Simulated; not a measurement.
In DFT-PBEsol with PAW potentials, ZrSi$_{2}$ in the orthorhombic phase (Cmcm; Si on 4c, Si on 4c, Zr on 4c) relaxes to a = 3.674 Å, b = 14.571 Å, c = 3.656 Å. Against the elements it lies at -0.76 eV/atom, with no fitted shifts.

Electronic character: metallic (no gap). Gap from PBEsol with spin–orbit coupling: none (metallic).

An equation-of-state fit gives a bulk modulus of 1330 kbar.

Measured, for comparison: ΔH_f (eV/atom) -0.62 [room temperature; 298 K; as given in Amanda Wang, Ryan Kingsbury, Matthew McDermott et al., Scientific Reports (2021), doi:10.1038/s41598-021-94550-5] against -0.76. The calculation is for a static lattice.

The cell was relaxed with PBEsol under the symmetry of its start. The run is not spin-polarised. The references are the lowest solids computed at this level, not always the standard phases. Spin–orbit coupling is left out wherever it is not named.

Potentials: the later of the program's two PAW sets.
